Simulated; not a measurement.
# AlH4+ (triplet): wave-function methods side by side at distance Al1–H5 = 2.032 Å, cc-pVDZ

Aim: climb from Hartree-Fock through coupled cluster and multireference methods for AlH4+ (triplet) at one geometry and basis, and see what each rung misses.

Program: an electronic-structure code, Gaussian basis. Level of theory: cc-pVDZ, core rule «outside noble gas», up to 5 orbitals frozen. These are calculated values, not measurements.

The runs, in order: UHF; CCSD(T) on ROHF; CCSD(T) on UHF; BCCD(T) on ROHF; CISD; CCSDT(Q) on ROHF; CCSDT(Q) on UHF; CASSCF and MRCISD+Q, 4 electrons in 4 orbitals; CASSCF and NEVPT2, 4 electrons in 4 orbitals; CASSCF and MRCISD+Q, 6 electrons in 8 orbitals; CASSCF and NEVPT2, 6 electrons in 8 orbitals; Full CI.

21 further runs of the same task are left out: 12 for a known fault of the program, 8 that didn't finish, 1 set aside as unsound or not needed.

## 1. The system

The geometry derives from a PBE0/def2-TZVP stationary point (not a proven minimum). One bond is set to the value named and the two fragments are kept rigid.

5 atoms, charge 1, spin multiplicity 3.

Atoms are counted from 1 here; the program's logs count them from 0.

Bond lengths: Al1–H2 1.663 Å, Al1–H3 1.663 Å, Al1–H4 1.663 Å. Angles: H2–Al1–H3 135.7°, H2–Al1–H4 64.5°, H3–Al1–H4 135.7°.

In the tables R marks a restricted open-shell determinant and U an unrestricted one; 'pair' is the active space of 4 electrons in 4 orbitals; 'valence' is the active space of 6 electrons in 8 orbitals; energies count from the table's Hartree-Fock row.

## 2. UHF

in.yaml reads:

```yaml
crystal:
  periodic: [false, false, false]
  atoms:
    - {symbol: Al, position_ang: [-0.004563, 0.010129, 0.004480]}
    - {symbol: H, position_ang: [0.616617, 1.420558, 0.630397]}
    - {symbol: H, position_ang: [-0.629517, -1.397287, 0.633415]}
    - {symbol: H, position_ang: [-0.634458, 1.413650, -0.628218]}
    - {symbol: H, position_ang: [0.769516, -1.708070, -0.755531]}
basis:
  gaussian: {orbitals: cc-pVDZ}
total_charge: 1
magnetization: {spin_polarized: true, initial_magnetization: 2}
hamiltonian: {xc: hf}
output: {orbitals: {seedname: orbitals}}
```

Launch:

```
dft run in.yaml --threads 1 --pin off --events-out ev --progress --plain --max-ram 2393MiB
```

Output:

```text
Functional definition: HF
  name "HF"
  cite "Fock, Z. Phys. 61, 126 (1930) doi:10.1007/BF01340294"
  parent pbe
  exchange = exact_x
  correlation = 0
351 factors; integrals over basis functions are off by at most 1.3e-3 eV
mean field evaluation 1: about -6632.2229 eV, gradient 7.2e0 eV
mean field evaluation 2: about -6632.2247 eV, gradient 7.2e0 eV
mean field evaluation 4: about -6633.0275 eV, gradient 9.7e-1 eV
mean field evaluation 8: about -6633.0666 eV, gradient 7.3e-3 eV
mean field -6633.06662868 eV, -243.7607025499 hartree, gradient 8.6e-6 eV, S^2 2.043758; 0 other end points of the search recorded, 0 dependent functions left out
reference -6633.06662868 eV, -243.7607025499 hartree; 9, 7 occupied and 29, 31 virtual orbitals, 351 factors
Total energy: -6633.06662868 eV, -243.7607025499 hartree
```

It took 0.18 s on 1 thread of Arm Neoverse V1, shared host.

From the report: ⟨S²⟩ of the determinant 2.044 (pure triplet: 2.00).

## 3. CCSD(T) on ROHF

Changes to in.yaml since step 2:

```diff
@@ -11,4 +11,3 @@
 total_charge: 1
-magnetization: {spin_polarized: true, initial_magnetization: 2}
-hamiltonian: {xc: hf}
-output: {orbitals: {seedname: orbitals}}
+magnetization: {spin_polarized: false, initial_magnetization: 2}
+correlation: {method: ccsd_t, electrons: outside_noble_gas}
```

Launched as before.

Output:

```text
Functional definition: HF
  name "HF"
  cite "Fock, Z. Phys. 61, 126 (1930) doi:10.1007/BF01340294"
  parent pbe
  exchange = exact_x
  correlation = 0
351 factors; integrals over basis functions are off by at most 1.3e-3 eV
mean field evaluation 1: about -6632.0837 eV, gradient 7.4e0 eV
mean field evaluation 2: about -6632.0855 eV, gradient 7.4e0 eV
mean field evaluation 4: about -6632.7092 eV, gradient 1.2e0 eV
mean field evaluation 8: about -6632.7737 eV, gradient 5.3e-4 eV
mean field evaluation 16: about -6632.7716 eV, gradient 2.5e-1 eV
mean field evaluation 32: about -6629.1889 eV, gradient 1.5e0 eV
mean field evaluation 64: about -6629.3178 eV, gradient 7.9e-2 eV
mean field -6632.77370296 eV, -243.7499377285 hartree, gradient 1.3e-6 eV, S^2 2.000000; 3 other end points of the search recorded, 0 dependent functions left out
determinant -6632.77370296 eV, -243.7499377285 hartree, with singles and doubles -6635.47312063 eV, -243.8491394981 hartree
determinant -6629.31798778 eV, -243.6229425376 hartree, with singles and doubles -6632.06969134 eV, -243.7240657783 hartree
5 core orbitals not correlated: weight in the atoms' cores, before any rotation towards them, 1.000 or more for the frozen orbitals, at most 0.000 for the correlated occupied ones
reference -6632.77370296 eV, -243.7499377285 hartree; 4, 2 occupied and 29, 31 virtual orbitals, 351 factors
second order -1.81788627 eV of doubles, -0.15252484 eV of singles
cycle   1  -2.66085322 eV  change   -1.2e-1 eV  update   2.1e-2
cycle   2  -2.66896644 eV  change   -8.1e-3 eV  update   7.1e-3
cycle   3  -2.67528837 eV  change   -6.3e-3 eV  update   3.4e-3
cycle   4  -2.67879377 eV  change   -3.5e-3 eV  update   1.8e-3
cycle   5  -2.68035289 eV  change   -1.6e-3 eV  update   9.1e-4
cycle   6  -2.68081605 eV  change   -4.6e-4 eV  update   3.4e-4
cycle   7  -2.68088479 eV  change   -6.9e-5 eV  update   1.1e-4
cycle   8  -2.68087717 eV  change    7.6e-6 eV  update   4.4e-5
cycle   9  -2.68087958 eV  change   -2.4e-6 eV  update   1.7e-5
cycle  10  -2.68088217 eV  change   -2.6e-6 eV  update   6.9e-6
perturbative correction -0.04998457 eV, -0.0018368992 hartree
Total energy: -6635.50456971 eV, -243.8502952302 hartree
```

Run time: 0.75 s. Hardware: 1 thread of Arm Neoverse V1, shared host.

From the report: correlation -2.7309 eV; T1 0.045; largest double amplitude 0.05.

## 4. CCSD(T) on UHF

Changes to in.yaml since step 3:

```diff
@@ -11,3 +11,3 @@
 total_charge: 1
-magnetization: {spin_polarized: false, initial_magnetization: 2}
+magnetization: {spin_polarized: true, initial_magnetization: 2}
 correlation: {method: ccsd_t, electrons: outside_noble_gas}
```

Same command.

Output:

```text
Functional definition: HF
  name "HF"
  cite "Fock, Z. Phys. 61, 126 (1930) doi:10.1007/BF01340294"
  parent pbe
  exchange = exact_x
  correlation = 0
351 factors; integrals over basis functions are off by at most 1.3e-3 eV
mean field evaluation 1: about -6632.2229 eV, gradient 7.2e0 eV
mean field evaluation 2: about -6632.2247 eV, gradient 7.2e0 eV
mean field evaluation 4: about -6633.0275 eV, gradient 9.7e-1 eV
mean field evaluation 8: about -6633.0666 eV, gradient 7.3e-3 eV
mean field evaluation 16: about -6633.0628 eV, gradient 1.8e-1 eV
mean field evaluation 32: about -6629.5761 eV, gradient 1.1e-4 eV
mean field -6633.06662868 eV, -243.7607025499 hartree, gradient 4.6e-6 eV, S^2 2.043758; 1 other end points of the search recorded, 0 dependent functions left out
determinant -6633.06662868 eV, -243.7607025499 hartree, with singles and doubles -6635.47493021 eV, -243.8492059986 hartree
determinant -6629.57605407 eV, -243.6324262991 hartree, with singles and doubles -6632.12322208 eV, -243.7260329970 hartree
5 core orbitals not correlated: weight in the atoms' cores, before any rotation towards them, 1.000 or more for the frozen orbitals, at most 0.000 for the correlated occupied ones
reference -6633.06662868 eV, -243.7607025499 hartree; 4, 2 occupied and 29, 31 virtual orbitals, 351 factors
second order -1.68648071 eV of doubles, -0.00000000 eV of singles
cycle   1  -2.37695787 eV  change   -1.3e-1 eV  update   2.0e-2
cycle   2  -2.38304896 eV  change   -6.1e-3 eV  update   7.2e-3
cycle   3  -2.38985991 eV  change   -6.8e-3 eV  update   3.4e-3
cycle   4  -2.39335316 eV  change   -3.5e-3 eV  update   1.6e-3
cycle   5  -2.39465985 eV  change   -1.3e-3 eV  update   8.0e-4
cycle   6  -2.39501618 eV  change   -3.6e-4 eV  update   3.7e-4
cycle   7  -2.39495635 eV  change    6.0e-5 eV  update   1.2e-4
cycle   8  -2.39490425 eV  change    5.2e-5 eV  update   4.7e-5
cycle   9  -2.39489931 eV  change    4.9e-6 eV  update   1.7e-5
cycle  10  -2.39490024 eV  change   -9.3e-7 eV  update   7.2e-6
perturbative correction -0.04364439 eV, -0.0016039017 hartree
Total energy: -6635.50517331 eV, -243.8503174121 hartree
```

It took 0.69 s on 1 thread of Arm Neoverse V1, shared host.

From the report: ⟨S²⟩ of the determinant 2.044 (pure triplet: 2.00); correlation -2.4385 eV; T1 0.027; largest double amplitude 0.05.

## 5. BCCD(T) on ROHF

Changes to in.yaml since step 4:

```diff
@@ -11,3 +11,3 @@
 total_charge: 1
-magnetization: {spin_polarized: true, initial_magnetization: 2}
-correlation: {method: ccsd_t, electrons: outside_noble_gas}
+magnetization: {spin_polarized: false, initial_magnetization: 2}
+correlation: {method: bccd_t, electrons: outside_noble_gas}
```

The command is unchanged.

Output:

```text
Functional definition: HF
  name "HF"
  cite "Fock, Z. Phys. 61, 126 (1930) doi:10.1007/BF01340294"
  parent pbe
  exchange = exact_x
  correlation = 0
351 factors; integrals over basis functions are off by at most 1.3e-3 eV
mean field evaluation 1: about -6632.0837 eV, gradient 7.4e0 eV
mean field evaluation 2: about -6632.0855 eV, gradient 7.4e0 eV
mean field evaluation 4: about -6632.7092 eV, gradient 1.2e0 eV
mean field evaluation 8: about -6632.7737 eV, gradient 5.3e-4 eV
mean field evaluation 16: about -6632.7716 eV, gradient 2.5e-1 eV
mean field evaluation 32: about -6629.1889 eV, gradient 1.5e0 eV
mean field evaluation 64: about -6629.3178 eV, gradient 7.9e-2 eV
mean field -6632.77370296 eV, -243.7499377285 hartree, gradient 1.3e-6 eV, S^2 2.000000; 3 other end points of the search recorded, 0 dependent functions left out
determinant -6632.77370296 eV, -243.7499377285 hartree, with singles and doubles -6635.47312063 eV, -243.8491394981 hartree
determinant -6629.31798778 eV, -243.6229425376 hartree, with singles and doubles -6632.06969134 eV, -243.7240657783 hartree
5 core orbitals not correlated: weight in the atoms' cores, before any rotation towards them, 1.000 or more for the frozen orbitals, at most 0.000 for the correlated occupied ones
reference -6632.77370296 eV, -243.7499377285 hartree; 4, 2 occupied and 29, 31 virtual orbitals, 351 factors
second order -1.81788627 eV of doubles, -0.15252484 eV of singles
cycle   1  -2.67896144 eV  change   -1.4e-1 eV  update   2.2e-2
cycle   2  -2.68005672 eV  change   -1.1e-3 eV  update   8.8e-3
cycle   3  -2.68219028 eV  change   -2.1e-3 eV  update   4.9e-3
cycle   4  -2.68325832 eV  change   -1.1e-3 eV  update   2.7e-3
cycle   5  -2.68342466 eV  change   -1.7e-4 eV  update   1.2e-3
cycle   6  -2.68373620 eV  change   -3.1e-4 eV  update   4.5e-4
cycle   7  -2.68386603 eV  change   -1.3e-4 eV  update   1.6e-4
cycle   8  -2.68389410 eV  change   -2.8e-5 eV  update   6.6e-5
cycle   9  -2.68391167 eV  change   -1.8e-5 eV  update   2.6e-5
cycle  10  -2.68392106 eV  change   -9.4e-6 eV  update   1.1e-5
cycle  11  -2.68392227 eV  change   -1.2e-6 eV  update   4.4e-6
perturbative correction -0.04787159 eV, -0.0017592484 hartree
Total energy: -6635.50549682 eV, -243.8503293009 hartree
```

Wall time 0.93 s (1 thread of Arm Neoverse V1, shared host).

From the report: correlation -2.7318 eV; largest double amplitude 0.05.

## 6. CISD

Changes to in.yaml since step 5:

```diff
@@ -12,2 +12,2 @@
 magnetization: {spin_polarized: false, initial_magnetization: 2}
-correlation: {method: bccd_t, electrons: outside_noble_gas}
+correlation: {active_space: {ras: {orbitals: [2, 2, 29], electrons: 6, max_holes: 2, max_particles: 2}, fixed_orbitals: true}}
```

The command is unchanged.

Output:

```text
Functional definition: HF
  name "HF"
  cite "Fock, Z. Phys. 61, 126 (1930) doi:10.1007/BF01340294"
  parent pbe
  exchange = exact_x
  correlation = 0
351 factors; integrals over basis functions are off by at most 1.3e-3 eV
mean field evaluation 1: about -6632.0837 eV, gradient 7.4e0 eV
mean field evaluation 2: about -6632.0855 eV, gradient 7.4e0 eV
mean field evaluation 4: about -6632.7092 eV, gradient 1.2e0 eV
mean field evaluation 8: about -6632.7737 eV, gradient 5.3e-4 eV
mean field evaluation 16: about -6630.6709 eV, gradient 1.0e1 eV
mean field -6632.77370296 eV, -243.7499377285 hartree, gradient 1.3e-6 eV, S^2 2.000000; 2 other end points of the search recorded, 0 dependent functions left out
reference -6632.77370296 eV, -243.7499377285 hartree; 9, 7 occupied and 29, 31 virtual orbitals, 351 factors
state -6635.37906664 eV, -243.8456830774 hartree
Total energy: -6635.37906664 eV, -243.8456830774 hartree
```

It took 0.63 s on 1 thread of Arm Neoverse V1, shared host.

From the report: 17,032 determinants.

## 7. CCSDT(Q) on ROHF

Changes to in.yaml since step 6:

```diff
@@ -12,2 +12,2 @@
 magnetization: {spin_polarized: false, initial_magnetization: 2}
-correlation: {active_space: {ras: {orbitals: [2, 2, 29], electrons: 6, max_holes: 2, max_particles: 2}, fixed_orbitals: true}}
+correlation: {method: ccsdt_q, electrons: outside_noble_gas}
```

The command is unchanged.

Output:

```text
Functional definition: HF
  name "HF"
  cite "Fock, Z. Phys. 61, 126 (1930) doi:10.1007/BF01340294"
  parent pbe
  exchange = exact_x
  correlation = 0
720 factors; integrals over basis functions are off by at most 2.3e-7 eV
mean field evaluation 1: about -6632.0835 eV, gradient 7.4e0 eV
mean field evaluation 2: about -6632.0855 eV, gradient 7.4e0 eV
mean field evaluation 4: about -6632.7092 eV, gradient 1.2e0 eV
mean field evaluation 8: about -6632.7738 eV, gradient 5.3e-4 eV
mean field evaluation 16: about -6632.7714 eV, gradient 2.5e-1 eV
mean field evaluation 32: about -6629.1891 eV, gradient 1.5e0 eV
mean field evaluation 64: about -6629.3179 eV, gradient 8.0e-2 eV
mean field -6632.77375451 eV, -243.7499396226 hartree, gradient 1.2e-6 eV, S^2 2.000000; 3 other end points of the search recorded, 0 dependent functions left out
determinant -6632.77375451 eV, -243.7499396226 hartree, with singles and doubles -6635.47318194 eV, -243.8491417511 hartree
determinant -6629.31805103 eV, -243.6229448620 hartree, with singles and doubles -6632.06976289 eV, -243.7240684078 hartree
5 core orbitals not correlated: weight in the atoms' cores, before any rotation towards them, 1.000 or more for the frozen orbitals, at most 0.000 for the correlated occupied ones
reference -6632.77375451 eV, -243.7499396226 hartree; 4, 2 occupied and 29, 31 virtual orbitals, 720 factors
second order -1.81791784 eV of doubles, -0.15252542 eV of singles
cycle   1  -2.41352997 eV  change   -4.4e-1 eV  update   6.4e-2
cycle   2  -2.68578651 eV  change   -2.7e-1 eV  update   3.5e-2
cycle   3  -2.72760898 eV  change   -4.2e-2 eV  update   1.8e-2
cycle   4  -2.74794205 eV  change   -2.0e-2 eV  update   9.3e-3
cycle   5  -2.75060263 eV  change   -2.7e-3 eV  update   4.7e-3
cycle   6  -2.75249389 eV  change   -1.9e-3 eV  update   2.0e-3
cycle   7  -2.75394412 eV  change   -1.5e-3 eV  update   9.4e-4
cycle   8  -2.75374566 eV  change    2.0e-4 eV  update   4.2e-4
cycle   9  -2.75345957 eV  change    2.9e-4 eV  update   1.9e-4
cycle  10  -2.75357712 eV  change   -1.2e-4 eV  update   9.2e-5
cycle  11  -2.75359659 eV  change   -1.9e-5 eV  update   3.9e-5
cycle  12  -2.75359973 eV  change   -3.1e-6 eV  update   1.7e-5
cycle  13  -2.75358697 eV  change    1.3e-5 eV  update   6.9e-6
cycle  14  -2.75358566 eV  change    1.3e-6 eV  update   2.9e-6
cycle  15  -2.75358719 eV  change   -1.5e-6 eV  update   1.4e-6
cycle  16  -2.75358792 eV  change   -7.3e-7 eV  update   7.5e-7
cycle  17  -2.75358779 eV  change    1.2e-7 eV  update   3.6e-7
cycle  18  -2.75358738 eV  change    4.2e-7 eV  update   2.2e-7
perturbative correction -0.00108261 eV, -0.0000397853 hartree
Total energy: -6635.52842450 eV, -243.8511718775 hartree
```

Run time: 6.5 s. Hardware: 1 thread of Arm Neoverse V1, shared host.

From the report: correlation -2.7547 eV; T1 0.047; largest double amplitude 0.06.

## 8. CCSDT(Q) on UHF

Changes to in.yaml since step 7:

```diff
@@ -11,3 +11,3 @@
 total_charge: 1
-magnetization: {spin_polarized: false, initial_magnetization: 2}
+magnetization: {spin_polarized: true, initial_magnetization: 2}
 correlation: {method: ccsdt_q, electrons: outside_noble_gas}
```

Launched as before.

Output:

```text
Functional definition: HF
  name "HF"
  cite "Fock, Z. Phys. 61, 126 (1930) doi:10.1007/BF01340294"
  parent pbe
  exchange = exact_x
  correlation = 0
720 factors; integrals over basis functions are off by at most 2.3e-7 eV
mean field evaluation 1: about -6632.2227 eV, gradient 7.2e0 eV
mean field evaluation 2: about -6632.2247 eV, gradient 7.2e0 eV
mean field evaluation 4: about -6633.0276 eV, gradient 9.7e-1 eV
mean field evaluation 8: about -6633.0667 eV, gradient 7.3e-3 eV
mean field evaluation 16: about -6633.0626 eV, gradient 1.8e-1 eV
mean field evaluation 32: about -6629.5761 eV, gradient 1.1e-4 eV
mean field -6633.06668141 eV, -243.7607044878 hartree, gradient 4.8e-6 eV, S^2 2.043758; 1 other end points of the search recorded, 0 dependent functions left out
determinant -6633.06668141 eV, -243.7607044878 hartree, with singles and doubles -6635.47499216 eV, -243.8492082754 hartree
determinant -6629.57611663 eV, -243.6324285979 hartree, with singles and doubles -6632.12329939 eV, -243.7260358381 hartree
5 core orbitals not correlated: weight in the atoms' cores, before any rotation towards them, 1.000 or more for the frozen orbitals, at most 0.000 for the correlated occupied ones
reference -6633.06668141 eV, -243.7607044878 hartree; 4, 2 occupied and 29, 31 virtual orbitals, 720 factors
second order -1.68651067 eV of doubles, -0.00000000 eV of singles
cycle   1  -2.10877151 eV  change   -4.2e-1 eV  update   6.2e-2
cycle   2  -2.39497525 eV  change   -2.9e-1 eV  update   3.4e-2
cycle   3  -2.43989402 eV  change   -4.5e-2 eV  update   1.6e-2
cycle   4  -2.45456675 eV  change   -1.5e-2 eV  update   7.3e-3
cycle   5  -2.45794786 eV  change   -3.4e-3 eV  update   4.2e-3
cycle   6  -2.45985689 eV  change   -1.9e-3 eV  update   2.1e-3
cycle   7  -2.46118518 eV  change   -1.3e-3 eV  update   8.5e-4
cycle   8  -2.46100126 eV  change    1.8e-4 eV  update   3.8e-4
cycle   9  -2.46073609 eV  change    2.7e-4 eV  update   1.7e-4
cycle  10  -2.46083807 eV  change   -1.0e-4 eV  update   7.1e-5
cycle  11  -2.46085133 eV  change   -1.3e-5 eV  update   3.4e-5
cycle  12  -2.46084976 eV  change    1.6e-6 eV  update   1.8e-5
cycle  13  -2.46083357 eV  change    1.6e-5 eV  update   8.4e-6
cycle  14  -2.46083238 eV  change    1.2e-6 eV  update   3.8e-6
cycle  15  -2.46083478 eV  change   -2.4e-6 eV  update   1.8e-6
cycle  16  -2.46083566 eV  change   -8.8e-7 eV  update   8.2e-7
cycle  17  -2.46083555 eV  change    1.1e-7 eV  update   3.3e-7
perturbative correction -0.00110597 eV, -0.0000406435 hartree
Total energy: -6635.52862293 eV, -243.8511791698 hartree
```

Wall time 6 s (1 thread of Arm Neoverse V1, shared host).

From the report: ⟨S²⟩ of the determinant 2.044 (pure triplet: 2.00); correlation -2.4619 eV; T1 0.028; largest double amplitude 0.06.

[end of part 1 of 2]
